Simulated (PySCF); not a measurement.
**PBE/def2-TZVPPD run of SiO (SMILES O=[Si])**

What is the vertical singlet–triplet gap of SiO at PBE/def2-TZVPPD? 

The results are computed with PySCF 2.14.0.

5 further runs of the same task are left out: 5 set aside as unsound or not needed.

## 1. The molecule

SiO has 2 atoms, charge 0, and is taken as a singlet. SMILES: `O=[Si]`. Geometry: relaxed at PBE0-D4/def2-TZVP.

Bond lengths: O1–Si2 1.509 Å.

## 2. The energy at PBE/def2-TZVPPD

The input, input.py:

```python
from pyscf import gto, dft

mol = gto.M(
    atom='''
O     -1.210748     0.437472    -0.612271
Si     1.210748    -0.437472     0.612271
''',
    unit='bohr',
    basis='def2-tzvppd',
    max_memory=1860,
    spin=0,
    verbose=4,
)

myscf = dft.RKS(mol, xc='pbe')
myscf.conv_tol = 1e-10
myscf.grids.level = 5
myscf.kernel()
if not myscf.converged:
    myscf = myscf.newton().run(myscf.mo_coeff, myscf.mo_occ)

e_tot = myscf.e_tot
print(f'total energy: {e_tot:.8f} hartree')
```

The run is started by

```sh
$ OMP_NUM_THREADS=1 python input.py
```

The program printed:

```text
PySCF version 2.14.0

[INPUT] num. atoms = 2
[INPUT] num. electrons = 22
[INPUT] charge = 0
[INPUT] spin (= nelec alpha-beta = 2S) = 0
[INPUT] symmetry False subgroup None
[INPUT] Mole.unit = bohr
[INPUT] Symbol           X                Y                Z      unit          X                Y                Z       unit  Magmom
[INPUT]  1 O     -0.640700249767   0.231500212816  -0.323999860107 AA   -1.210748000000   0.437472000000  -0.612271000000 Bohr   0.0
[INPUT]  2 Si     0.640700249767  -0.231500212816   0.323999860107 AA    1.210748000000  -0.437472000000   0.612271000000 Bohr   0.0

nuclear repulsion = 39.2833210508987
number of shells = 30
number of NR pGTOs = 124
number of NR cGTOs = 88
basis = def2-tzvppd
ecp = {}

******** <class 'pyscf.dft.rks.RKS'> ********
method = RKS
initial guess = minao
damping factor = 0
level_shift factor = 0
DIIS = <class 'pyscf.scf.diis.CDIIS'>
diis_start_cycle = 1
diis_space = 8
diis_damp = 0
SCF conv_tol = 1e-10
SCF conv_tol_grad = None
SCF max_cycles = 50
direct_scf = True
direct_scf_tol = 1e-13
XC library pyscf.dft.libxc version 7.0.0
    S. Lehtola, C. Steigemann, M. J.T. Oliveira, and M. A.L. Marques.,  SoftwareX 7, 1–5 (2018)
XC functionals = pbe
    J. P. Perdew, K. Burke, and M. Ernzerhof.,  Phys. Rev. Lett. 77, 3865 (1996)
    J. P. Perdew, K. Burke, and M. Ernzerhof.,  Phys. Rev. Lett. 78, 1396 (1997)
    J. P. Perdew, K. Burke, and M. Ernzerhof.,  Phys. Rev. Lett. 77, 3865 (1996)
    J. P. Perdew, K. Burke, and M. Ernzerhof.,  Phys. Rev. Lett. 78, 1396 (1997)
radial grids:
    Treutler-Ahlrichs [JCP 102, 346 (1995); DOI:10.1063/1.469408] (M4) radial grids

becke partition: Becke, JCP 88, 2547 (1988); DOI:10.1063/1.454033
pruning grids: <function nwchem_prune>
grids dens level: 5
symmetrized grids: False
atomic radii adjust function: <function treutler_atomic_radii_adjust>
small_rho_cutoff = 0
Set gradient conv threshold to 1e-05
Initial guess from minao.
tot grids = 86536
init E= -364.582753500529
  HOMO = -0.299635029498432  LUMO = -0.106001040973368  gap/eV = 5.26905
cycle= 1 E= -364.260402469915  delta_E= 0.322  |g|= 1.16  |ddm|= 1.26
  HOMO = -0.0598949294461519  LUMO = -0.00200739588529298  gap/eV = 1.57520
cycle= 2 E= -358.308023059097  delta_E= 5.95  |g|= 3.77  |ddm|= 3.47
  HOMO = -0.270787545612116  LUMO = -0.0947143933105569  gap/eV = 4.79119
cycle= 3 E= -364.52566705881  delta_E= -6.22  |g|= 0.219  |ddm|=  3.3
  HOMO = -0.278185437654403  LUMO = -0.110958278499664  gap/eV = 4.55048
cycle= 4 E= -364.542028264746  delta_E= -0.0164  |g|= 0.109  |ddm|= 0.375
  HOMO = -0.270960141214335  LUMO = -0.103848744119743  gap/eV = 4.54733
cycle= 5 E= -364.544956592277  delta_E= -0.00293  |g|= 0.0558  |ddm|= 0.0788
  HOMO = -0.273436589527648  LUMO = -0.104843834701863  gap/eV = 4.58764
cycle= 6 E= -364.545500317113  delta_E= -0.000544  |g|= 0.0258  |ddm|= 0.0183
  HOMO = -0.274348636142335  LUMO = -0.105095656702348  gap/eV = 4.60561
cycle= 7 E= -364.545627105696  delta_E= -0.000127  |g|= 0.00926  |ddm|= 0.0087
  HOMO = -0.274476979934742  LUMO = -0.10496870289519  gap/eV = 4.61256
cycle= 8 E= -364.545645349253  delta_E= -1.82e-05  |g|= 0.00072  |ddm|= 0.00468
  HOMO = -0.274572103885157  LUMO = -0.105044174128946  gap/eV = 4.61309
cycle= 9 E= -364.545645440334  delta_E= -9.11e-08  |g|= 0.000261  |ddm|= 0.000608
  HOMO = -0.274578653926819  LUMO = -0.105042189563224  gap/eV = 4.61332
cycle= 10 E= -364.545645454902  delta_E= -1.46e-08  |g|= 3.16e-05  |ddm|= 0.000175
  HOMO = -0.2745769894753  LUMO = -0.105041466127466  gap/eV = 4.61330
cycle= 11 E= -364.545645455104  delta_E= -2.02e-10  |g|= 6.6e-07  |ddm|= 1.56e-05
  HOMO = -0.274577040921421  LUMO = -0.10504151036796  gap/eV = 4.61330
cycle= 12 E= -364.545645455104  delta_E= 7.96e-13  |g|= 3.89e-08  |ddm|= 4.44e-07
  HOMO = -0.274577031451585  LUMO = -0.105041504410387  gap/eV = 4.61330
Extra cycle  E= -364.545645455104  delta_E= 5.68e-14  |g|= 9.7e-08  |ddm|= 9.42e-08
converged SCF energy = -364.545645455104
total energy: -364.54564546 hartree
```

Run time: 6.3 s. Hardware: 1 thread of Arm Neoverse V1, shared host; peak memory 0.4 GiB.

## 3. The triplet

The input, input.py:

```python
from pyscf import gto, dft

system = gto.M(
    atom='''
O       -0.640700       0.231500      -0.324000
Si       0.640700      -0.231500       0.324000
''',
    spin=2,
    charge=0,
    max_memory=1860,
    verbose=4,
    basis='def2-tzvppd',
)

myscf = dft.UKS(system, xc='pbe')
myscf.conv_tol = 1e-10
myscf.grids.level = 5
myscf.kernel()
if not myscf.converged:
    myscf = myscf.newton().run(myscf.mo_coeff, myscf.mo_occ)

energy = myscf.e_tot
print('E = %.10f Eh' % energy)
```

The run is started by

```sh
$ OMP_NUM_THREADS=1 python input.py
```

The program printed:

```text
PySCF version 2.14.0

[INPUT] num. atoms = 2
[INPUT] num. electrons = 22
[INPUT] charge = 0
[INPUT] spin (= nelec alpha-beta = 2S) = 2
[INPUT] symmetry False subgroup None
[INPUT] Mole.unit = angstrom
[INPUT] Symbol           X                Y                Z      unit          X                Y                Z       unit  Magmom
[INPUT]  1 O     -0.640700000000   0.231500000000  -0.324000000000 AA   -1.210747528009   0.437471597837  -0.612271264359 Bohr   0.0
[INPUT]  2 Si     0.640700000000  -0.231500000000   0.324000000000 AA    1.210747528009  -0.437471597837   0.612271264359 Bohr   0.0

nuclear repulsion = 39.2833323697854
number of shells = 30
number of NR pGTOs = 124
number of NR cGTOs = 88
basis = def2-tzvppd
ecp = {}

******** <class 'pyscf.dft.uks.UKS'> ********
method = UKS
initial guess = minao
damping factor = 0
level_shift factor = 0
DIIS = <class 'pyscf.scf.diis.CDIIS'>
diis_start_cycle = 1
diis_space = 8
diis_damp = 0
SCF conv_tol = 1e-10
SCF conv_tol_grad = None
SCF max_cycles = 50
direct_scf = True
direct_scf_tol = 1e-13
number electrons alpha = 12  beta = 10
XC library pyscf.dft.libxc version 7.0.0
    S. Lehtola, C. Steigemann, M. J.T. Oliveira, and M. A.L. Marques.,  SoftwareX 7, 1–5 (2018)
XC functionals = pbe
    J. P. Perdew, K. Burke, and M. Ernzerhof.,  Phys. Rev. Lett. 77, 3865 (1996)
    J. P. Perdew, K. Burke, and M. Ernzerhof.,  Phys. Rev. Lett. 78, 1396 (1997)
    J. P. Perdew, K. Burke, and M. Ernzerhof.,  Phys. Rev. Lett. 77, 3865 (1996)
    J. P. Perdew, K. Burke, and M. Ernzerhof.,  Phys. Rev. Lett. 78, 1396 (1997)
radial grids:
    Treutler-Ahlrichs [JCP 102, 346 (1995); DOI:10.1063/1.469408] (M4) radial grids

becke partition: Becke, JCP 88, 2547 (1988); DOI:10.1063/1.454033
pruning grids: <function nwchem_prune>
grids dens level: 5
symmetrized grids: False
atomic radii adjust function: <function treutler_atomic_radii_adjust>
small_rho_cutoff = 0
Set gradient conv threshold to 1e-05
tot grids = 86536
init E= -364.582753928828

[... the frontier-level lines of each cycle are left out ...]



cycle= 1 E= -364.093711634824  delta_E= 0.489  |g|= 0.824  |ddm|= 1.21


cycle= 2 E= -357.258979239923  delta_E= 6.83  |g|= 2.65  |ddm|= 8.08


cycle= 3 E= -364.371188695304  delta_E= -7.11  |g|= 0.189  |ddm|= 8.02


cycle= 4 E= -364.387379720055  delta_E= -0.0162  |g|= 0.157  |ddm|= 0.416


cycle= 5 E= -364.398494839907  delta_E= -0.0111  |g|= 0.0717  |ddm|= 0.0931


cycle= 6 E= -364.400613895167  delta_E= -0.00212  |g|= 0.0252  |ddm|= 0.0301


cycle= 7 E= -364.400926733454  delta_E= -0.000313  |g|= 0.00382  |ddm|= 0.0206


cycle= 8 E= -364.400931941128  delta_E= -5.21e-06  |g|= 0.00062  |ddm|= 0.00314


cycle= 9 E= -364.400932042142  delta_E= -1.01e-07  |g|= 0.000512  |ddm|= 0.000996


cycle= 10 E= -364.400932159137  delta_E= -1.17e-07  |g|= 7.07e-05  |ddm|= 0.000417


cycle= 11 E= -364.400932162524  delta_E= -3.39e-09  |g|= 7.05e-06  |ddm|= 9.43e-05


cycle= 12 E= -364.400932162628  delta_E= -1.04e-10  |g|= 7.12e-06  |ddm|= 2.27e-05


cycle= 13 E= -364.400932162657  delta_E= -2.93e-11  |g|= 5.23e-07  |ddm|= 8.41e-06


Extra cycle  E= -364.400932162655  delta_E= 2.61e-12  |g|= 2.11e-06  |ddm|= 2.17e-06
converged SCF energy = -364.400932162655  <S^2> = 2.004852  2S+1 = 3.0032329
E = -364.4009321627 Eh
```

Wall time 11 s (1 thread of Arm Neoverse V1, shared host); peak memory 0.41 GiB.

## 4. Summary of results

Level: PBE/def2-TZVPPD.

```
                                        quantity          value
                           singlet: total energy  -364.54565 Eh
                          singlet: dipole moment         2.88 D
                            singlet: HOMO energy       -7.47 eV
                            singlet: LUMO energy       -2.86 eV
                          singlet: HOMO–LUMO gap        4.61 eV
                           triplet: total energy  -364.40093 Eh
                          triplet: dipole moment         2.25 D
     triplet: HOMO energy (highest over α and β)       -3.86 eV
                                   triplet: ⟨S²⟩          2.005
vertical energy of the triplet above the singlet       3.938 eV
```

In words: At this shape the triplet lies 3.94 eV (91 kcal/mol) above the singlet.
